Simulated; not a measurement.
**Data sheet: SiNi3 (DFT)**

SiNi₃:
```
SiNi3
1.0
    3.46643     0.00000     0.00000
    0.00000     3.46643     0.00000
    0.00000     0.00000     3.46643
Si Ni
1 3
Cartesian
  0.00000   0.00000   0.00000
  0.00000   1.73321   1.73321
  1.73321   0.00000   1.73321
  1.73321   1.73321   0.00000
```

Space group Pm-3m (No. 221), Cu3Au type; conventional cell a = b = c = 3.4664 Å, α = β = γ = 90.00°.

Method: plane-wave PAW r²SCAN. The cell and atoms are relaxed at this level. Other levels are named where they apply.

### Cell and energy

```
Item                                                          Result
-----------------------------------------------------  -------------
Volume per atom                                             10.41 Å³
Density                                                   8.14 g/cm³
Formation energy from the elements (no fitted shifts)  -0.43 eV/atom
```

### Electronic structure

```
Quantity                                                                     Value
------------------------------------  --------------------------------------------
Electronic character                                             metallic (no gap)
Density of states at the Fermi level  0.53 states/eV per atom (mean over ±0.08 eV)
```

Measured values beside these (the calculation is for a static lattice, so differences also hold thermal and zero-point effects unless the basis says static lattice):

| quantity | measured | r²SCAN | basis and source |
|---|---|---|---|
| a (Å) | 3.510 | 3.466 | temperature not stated; as given in Metallic Nickel Silicides: Experiments and Theory for NiSi and First Principles Calculations for Other Phases, arXiv:1602.05840 |

Symmetry was held in the r²SCAN relaxation. The run is not spin-polarised. The references are the lowest solids computed at this level, not always the standard phases.

Potentials: the earlier of the program's two PAW sets. The files were generated under PBE; for other functionals the program regenerates the frozen cores, and for LDA and PBEsol the local potential too.
